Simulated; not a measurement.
# AlO (doublet): one geometry, many settings

What do other methods and options give for AlO (doublet) at this geometry, and how long do they take?

Computed with an electronic-structure code, Gaussian basis. Level: the settings change from run to run.

18 further runs of the same task are left out: 5 for a known fault of the program, 5 that didn't finish, 8 set aside as unsound or not needed.

**1. What is computed**

The geometry is a PBE0/def2-TZVP stationary point (not a proven minimum).

2 atoms, charge 0, spin multiplicity 2.

Atoms are counted from 1 here; the program's logs count them from 0.

Bond lengths: Al1–O2 1.620 Å.

As a file:

```xyz
2
charge 0, multiplicity 2
Al    0.0000    0.0000    0.0000
O     0.0000    0.0000    1.6200
```

**2. CCSD(T) on ROHF/STO-3G**

File in.yaml:

```yaml
crystal:
  periodic: [false, false, false]
  atoms:
    - {symbol: Al, position_ang: [0.000000, 0.000000, 0.000000]}
    - {symbol: O, position_ang: [0.000000, 0.000000, 1.620001]}
basis:
  gaussian: {orbitals: STO-3G}
magnetization: {spin_polarized: false, initial_magnetization: 1}
correlation: {method: ccsd_t, electrons: valence}
output: {forces: true}
```

On the command line:

```bash
$ dft run in.yaml --threads 1 --pin off --events-out ev --progress --plain --max-ram 2393MiB
```

Standard output, shortened:

```text
Functional definition: HF
  name "HF"
  cite "Fock, Z. Phys. 61, 126 (1930) doi:10.1007/BF01340294"
  parent pbe
[...]
164 factors; integrals over basis functions are off by at most 2.4e-5 eV
[...]
mean field -8511.46010672 eV, -312.7903896470 hartree, gradient 7.0e-7 eV, S^2 0.750000; 12 other end points of the search recorded, 0 dependent functions left out
[...]
determinant -8511.46010672 eV, -312.7903896470 hartree, with singles and doubles -8512.87685689 eV, -312.8424542555 hartree
determinant -8510.84382484 eV, -312.7677417056 hartree, with singles and doubles -8513.30530992 eV, -312.8581996138 hartree
determinant -8504.02451321 eV, -312.5171366255 hartree, with singles and doubles -8507.31087267 eV, -312.6379081082 hartree
determinant -8511.46010672 eV, -312.7903896470 hartree, with singles and doubles -8512.87701575 eV, -312.8424600934 hartree
determinant -8510.84382484 eV, -312.7677417056 hartree, with singles and doubles -8513.30810994 eV, -312.8583025129 hartree
[...]
6 core orbitals not correlated: weight in the atoms' cores, before any rotation towards them, 1.000 or more for the frozen orbitals, at most 0.000 for the correlated occupied ones
reference -8510.84382484 eV, -312.7677417056 hartree; 5, 4 occupied and 3, 4 virtual orbitals, 164 factors
second order -1.43045755 eV of doubles, -0.05792677 eV of singles
cycle   1  -2.46428484 eV  change    2.7e-7 eV  update   1.3e-6
cycle   2  -2.46428466 eV  change    1.8e-7 eV  update   9.9e-7
perturbative correction -0.24203916 eV, -0.0088947750 hartree
[...]
Total energy: -8513.55014865 eV, -312.8671972715 hartree
Atom 0 at     0.000000     0.000000     0.000000 Å, force    -0.000000    -0.000000     0.851726 eV/Å
Atom 1 at     0.000000     0.000000     1.620001 Å, force    -0.000000     0.000000    -0.851726 eV/Å
Dipole moment:    -0.000000     0.000000    -0.490479 e Å
```

It took 0.69 s on 1 thread of Arm Neoverse V1, shared host.

From the report: correlation -2.7063 eV; T1 0.100; largest double amplitude 0.15.

**3. CCSD(T) on UHF/6-31G**

File in.yaml:

```yaml
crystal:
  periodic: [false, false, false]
  atoms:
    - {symbol: Al, position_ang: [0.000000, 0.000000, 0.000000]}
    - {symbol: O, position_ang: [0.000000, 0.000000, 1.620001]}
basis:
  gaussian: {orbitals: 6-31G}
magnetization: {spin_polarized: true, initial_magnetization: 1}
correlation: {method: ccsd_t, electrons: outside_noble_gas}
scf: {lower_state_search: off}
```

Same command.

Standard output, shortened:

```text
Functional definition: HF
  name "HF"
  cite "Fock, Z. Phys. 61, 126 (1930) doi:10.1007/BF01340294"
  parent pbe
[...]
214 factors; integrals over basis functions are off by at most 1.3e-4 eV
[...]
mean field -8617.40387555 eV, -316.6837513402 hartree, gradient 2.5e-6 eV, S^2 0.785651; 0 other end points of the search recorded, 0 dependent functions left out
6 core orbitals not correlated: weight in the atoms' cores, before any rotation towards them, 1.000 or more for the frozen orbitals, at most 0.000 for the correlated occupied ones
reference -8617.40387555 eV, -316.6837513402 hartree; 5, 4 occupied and 11, 12 virtual orbitals, 214 factors
second order -3.54872449 eV of doubles, -0.00000000 eV of singles
cycle   1  -3.65295654 eV  change   -1.0e-1 eV  update   1.3e-1
[...]
cycle  16  -4.51650569 eV  change    3.0e-6 eV  update   3.2e-6
perturbative correction -0.13386269 eV, -0.0049193632 hartree
Total energy: -8622.05424392 eV, -316.8546492260 hartree
Checks for a lower state left out: stability, starts, cluster_reference, orbital_swaps, neighbouring_geometries, increment
```

Wall time 0.33 s (1 thread of Arm Neoverse V1, shared host).

From the report: ⟨S²⟩ of the determinant 0.786 (pure doublet: 0.75); correlation -4.6504 eV; T1 0.117; largest double amplitude 0.12.

**4. BCCD(T)/6-31G**

Changes to in.yaml since step 3:

```diff
@@ -8,3 +8,4 @@
 magnetization: {spin_polarized: true, initial_magnetization: 1}
-correlation: {method: ccsd_t, electrons: outside_noble_gas}
-scf: {lower_state_search: off}
+hamiltonian: {xc: {name: B3LYP}}
+correlation: {method: bccd_t, electrons: valence}
+output: {forces: true}
```

Launched as before.

Standard output, shortened:

```text
Functional definition: B3LYP
  name "B3LYP"
  cite "Stephens, Devlin, Chabalowski & Frisch, J. Phys. Chem. 98, 11623 (1994) doi:10.1021/j100096a001"
  cite "Becke, Phys. Rev. A 38, 3098 (1988) doi:10.1103/PhysRevA.38.3098"
  cite "Lee, Yang & Parr, Phys. Rev. B 37, 785 (1988) doi:10.1103/PhysRevB.37.785"
  cite "Vosko, Wilk & Nusair, Can. J. Phys. 58, 1200 (1980) doi:10.1139/p80-159"
[...]
214 factors; integrals over basis functions are off by at most 1.3e-4 eV
[...]
mean field -8641.71505403 eV, -317.5771706708 hartree, gradient 2.9e-6 eV, S^2 0.756637; 2 other end points of the search recorded, 0 dependent functions left out
6 core orbitals not correlated: weight in the atoms' cores, before any rotation towards them, 1.000 or more for the frozen orbitals, at most 0.000 for the correlated occupied ones
reference -8616.59122040 eV, -316.6538868143 hartree; 5, 4 occupied and 11, 12 virtual orbitals, 214 factors
second order -5.62382326 eV of doubles, -0.33529072 eV of singles
cycle   1  -4.35348956 eV  change     1.4e0 eV  update   2.0e-1
[...]
cycle  19  -5.08448175 eV  change   -6.3e-7 eV  update   3.4e-7
perturbative correction -0.38877635 eV, -0.0142872674 hartree
WARN: these amplitudes may be one of several solutions (largest doubles amplitude 0.08, level shift 0.63 eV)
[...]
Total energy: -8622.06447851 eV, -316.8550253399 hartree
Atom 0 at     0.000000     0.000000     0.000000 Å, force     0.000000    -0.000000    -3.184932 eV/Å
Atom 1 at     0.000000     0.000000     1.620001 Å, force     0.000000     0.000000     3.184932 eV/Å
Dipole moment:    -0.000000    -0.000000    -0.805794 e Å
```

It took 1.9 s on 1 thread of Arm Neoverse V1, shared host.

From the report: ⟨S²⟩ of the determinant 0.757 (pure doublet: 0.75); correlation -5.4733 eV; largest double amplitude 0.08. The report flags that the cluster equations may have other roots.

**5. CCSDT/STO-3G**

File in.yaml:

```yaml
crystal:
  periodic: [false, false, false]
  atoms:
    - {symbol: Al, position_ang: [0.000000, 0.000000, 0.000000]}
    - {symbol: O, position_ang: [0.000000, 0.000000, 1.620001]}
basis:
  gaussian: {orbitals: STO-3G, fitting: {mean_field: def2-universal-jkfit}}
magnetization: {spin_polarized: true, initial_magnetization: 1}
hamiltonian: {xc: {name: r2SCAN}}
correlation: {method: ccsdt, electrons: outside_noble_gas}
accuracy: high
```

Same command.

Standard output, shortened:

```text
Functional definition: r2SCAN
  name "r2SCAN"
  cite "Furness, Kaplan, Ning, Perdew & Sun, J. Phys. Chem. Lett. 11, 8208 (2020) doi:10.1021/acs.jpclett.0c02405"
  cite "Furness, Kaplan, Ning, Perdew & Sun, J. Phys. Chem. Lett. 11, 9248 (2020) doi:10.1021/acs.jpclett.0c03077"
  parent r2scan
[...]
205 factors; integrals over basis functions are off by at most 7.0e-3 eV
[...]
mean field -8531.83074296 eV, -313.5389967212 hartree, gradient 2.3e-8 eV, S^2 0.755736; 5 other end points of the search recorded, 0 dependent functions left out
6 core orbitals not correlated: weight in the atoms' cores, before any rotation towards them, 1.000 or more for the frozen orbitals, at most 0.000 for the correlated occupied ones
reference -8509.91253583 eV, -312.7335174660 hartree; 5, 4 occupied and 3, 4 virtual orbitals, 205 factors
second order -3.35925001 eV of doubles, -0.46843002 eV of singles
cycle   1  -2.47128701 eV  change     1.1e0 eV  update   2.4e-1
[...]
cycle  29  -3.64270673 eV  change  -5.8e-11 eV  update  8.0e-10
WARN: these amplitudes may be one of several solutions (largest doubles amplitude 0.13, level shift 0.77 eV)
Total energy: -8513.55524256 eV, -312.8673844692 hartree
```

Run time: 7 s. Hardware: 1 thread of Arm Neoverse V1, shared host.

From the report: ⟨S²⟩ of the determinant 0.756 (pure doublet: 0.75); correlation -3.6427 eV; T1 0.011; largest double amplitude 0.13. The orbitals are Kohn-Sham ones, so correlation energy and T1 don't compare with those on Hartree-Fock orbitals. The report flags that the cluster equations may have other roots.

**6. BCCD(T) on ROHF/6-31++G****

File in.yaml:

```yaml
crystal:
  periodic: [false, false, false]
  atoms:
    - {symbol: Al, position_ang: [0.000000, 0.000000, 0.000000]}
    - {symbol: O, position_ang: [0.000000, 0.000000, 1.620001]}
basis:
  gaussian: {orbitals: "6-31++G**"}
magnetization: {spin_polarized: false, initial_magnetization: 1}
correlation: {method: bccd_t, electrons: outside_noble_gas}
output: {forces: true}
```

Launched as before.

Standard output, shortened:

```text
Functional definition: HF
  name "HF"
  cite "Fock, Z. Phys. 61, 126 (1930) doi:10.1007/BF01340294"
  parent pbe
[...]
346 factors; integrals over basis functions are off by at most 7.7e-4 eV
[...]
mean field -8618.69866840 eV, -316.7313341001 hartree, gradient 7.6e-6 eV, S^2 0.750000; 10 other end points of the search recorded, 0 dependent functions left out
[...]
determinant -8618.69866840 eV, -316.7313341001 hartree, with singles and doubles -8624.33672948 eV, -316.9385290231 hartree
determinant -8618.28339197 eV, -316.7160729725 hartree, with singles and doubles -8625.03183356 eV, -316.9640736267 hartree
determinant -8618.17994867 eV, -316.7122715013 hartree, with singles and doubles -8624.97728455 eV, -316.9620689876 hartree
determinant -8613.36839549 eV, -316.5354501836 hartree, with singles and doubles -8620.69636539 eV, -316.8047481101 hartree
determinant -8618.28339197 eV, -316.7160729725 hartree, with singles and doubles -8625.05857339 eV, -316.9650562974 hartree
determinant -8618.17994867 eV, -316.7122715013 hartree, with singles and doubles -8624.99374526 eV, -316.9626739075 hartree
[...]
6 core orbitals not correlated: weight in the atoms' cores, before any rotation towards them, 1.000 or more for the frozen orbitals, at most 0.000 for the correlated occupied ones
reference -8618.17994867 eV, -316.7122715013 hartree; 5, 4 occupied and 31, 32 virtual orbitals, 346 factors
second order -6.89877877 eV of doubles, -0.04148939 eV of singles
cycle   1  -6.67293890 eV  change    1.4e-1 eV  update   6.7e-2
[...]
cycle  17  -6.76043354 eV  change   -1.7e-7 eV  update   7.4e-7
perturbative correction -0.40757311 eV, -0.0149780354 hartree
[...]
Total energy: -8625.34795532 eV, -316.9756908870 hartree
Atom 0 at     0.000000     0.000000     0.000000 Å, force     0.000000    -0.000000    -1.232116 eV/Å
Atom 1 at     0.000000     0.000000     1.620001 Å, force     0.000000     0.000000     1.232116 eV/Å
Dipole moment:     0.000000    -0.000000    -0.914952 e Å
```

Run time: 5.5 s. Hardware: 1 thread of Arm Neoverse V1, shared host.

From the report: correlation -7.1680 eV; largest double amplitude 0.05.

**7. CCSDT(Q) on ROHF/cc-pVDZ**

File in.yaml:

```yaml
crystal:
  periodic: [false, false, false]
  atoms:
    - {symbol: Al, position_ang: [0.000000, 0.000000, 0.000000]}
    - {symbol: O, position_ang: [0.000000, 0.000000, 1.620001]}
basis:
  gaussian: {orbitals: cc-pVDZ}
magnetization: {spin_polarized: false, initial_magnetization: 1}
correlation: {method: ccsdt_q, electrons: valence, diis_vectors: 2}
```

Same command.

Standard output, shortened:

```text
Functional definition: HF
  name "HF"
  cite "Fock, Z. Phys. 61, 126 (1930) doi:10.1007/BF01340294"
  parent pbe
[...]
542 factors; integrals over basis functions are off by at most 1.1e-7 eV
[...]
mean field -8618.92087569 eV, -316.7395000673 hartree, gradient 8.6e-7 eV, S^2 0.750000; 10 other end points of the search recorded, 0 dependent functions left out
[...]
determinant -8618.92087569 eV, -316.7395000673 hartree, with singles and doubles -8624.59924411 eV, -316.9481762578 hartree
determinant -8618.57409419 eV, -316.7267560821 hartree, with singles and doubles -8625.25682504 eV, -316.9723419112 hartree
determinant -8618.32365417 eV, -316.7175525813 hartree, with singles and doubles -8625.18576369 eV, -316.9697304547 hartree
determinant -8613.51541105 eV, -316.5408529055 hartree, with singles and doubles -8620.94868913 eV, -316.8140208366 hartree
determinant -8618.57409419 eV, -316.7267560821 hartree, with singles and doubles -8625.28515039 eV, -316.9733828485 hartree
determinant -8618.32365417 eV, -316.7175525813 hartree, with singles and doubles -8625.20190387 eV, -316.9703235953 hartree
[...]
determinant -8618.29727132 eV, -316.7165830292 hartree, with singles and doubles -8625.22162859 eV, -316.9710484655 hartree
determinant -8618.29727132 eV, -316.7165830292 hartree, with singles and doubles -8625.22188636 eV, -316.9710579382 hartree
6 core orbitals not correlated: weight in the atoms' cores, before any rotation towards them, 1.000 or more for the frozen orbitals, at most 0.000 for the correlated occupied ones
reference -8618.32365417 eV, -316.7175525813 hartree; 5, 4 occupied and 21, 22 virtual orbitals, 542 factors
second order -6.93020832 eV of doubles, -0.05397158 eV of singles
cycle   1  -6.22212817 eV  change    7.6e-1 eV  update   2.1e-1
[...]
cycle  48  -7.28294283 eV  change   -6.8e-7 eV  update   7.2e-7
perturbative correction -0.02093910 eV, -0.0007694978 hartree
Total energy: -8625.62753611 eV, -316.9859652917 hartree
```

Wall time 11 s (1 thread of Arm Neoverse V1, shared host).

From the report: correlation -7.3039 eV; T1 0.064; largest double amplitude 0.10.

**8. All runs side by side**

Where basis and cores are those of an earlier FCI/6-31G run (-8622.1654 eV), and the state is the same kind, the miss against it is given. † marks a result that the program doubts.

```tsv
level	correlated	functions	energy (eV)	from FCI (meV)	time
CCSD(T) on ROHF/STO-3G	valence	14	-8513.5501		0.69 s
CCSD(T) on UHF/6-31G	outside noble gas	22	-8622.0542	111.1	0.33 s
BCCD(T)/6-31G (on B3LYP orbitals) †	valence	22	-8622.0645	100.9	1.9 s
CCSDT/STO-3G (on r2SCAN orbitals) †	outside noble gas	14	-8513.5552		7 s
BCCD(T) on ROHF/6-31++G**	outside noble gas	42	-8625.3480		5.5 s
CCSDT(Q) on ROHF/cc-pVDZ	valence	32	-8625.6275		11 s
```

**9. Results**

```
quantity                           value
    runs                               6
quickest    CCSD(T) on UHF/6-31G, 0.33 s
 slowest  CCSDT(Q) on ROHF/cc-pVDZ, 11 s
```

What this shows: Total energies in different bases, with other cores or another treatment of relativity can't be set against each other. CCSDT(Q) on ROHF/cc-pVDZ took 33 times as long as CCSD(T) on UHF/6-31G; the jobs differ in more than the method. Among the correlated runs with a miss given, it spans +101 to +111 meV. Cores frozen from Kohn-Sham orbitals shift the total energy.
